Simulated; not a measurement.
Problem. Se (trigonal Se type, space group No. 152) is relaxed with PBE+D3(BJ) in a plane-wave PAW code. What lattice parameters of the conventional cell result?

Solution. a = 4.066 Å, c = 5.130 Å.

Problem. Give the free coordinates with the occupied sites.

Solution. In one choice of origin and axes:

| atom | site | symmetry | x | y | z |
|---|---|---|---|---|---|
| Se | 3b | .2. | 0.7527 | 0.7527 | 0.5000 |

Problem. Is it a metal or does it have a gap at this level?

Solution. A gap of 0.47 eV, indirect.

Measured, for comparison: gap (eV) 1.95 [optical gap; temperature not stated; as given in Hadeel Moustafa, Jiban Kangsabanik, Fabian Bertoldo et al., Physical Review Materials (2024), arXiv:2306.05092] against 0.47 (no spin–orbit coupling). The calculation is for a static lattice.

Space group P3_121 (trigonal Se type). The PBE+D3(BJ) relaxation kept the symmetry of its start. Spin–orbit coupling is left out wherever it is not named.

Potentials: the later of the program's two PAW sets.
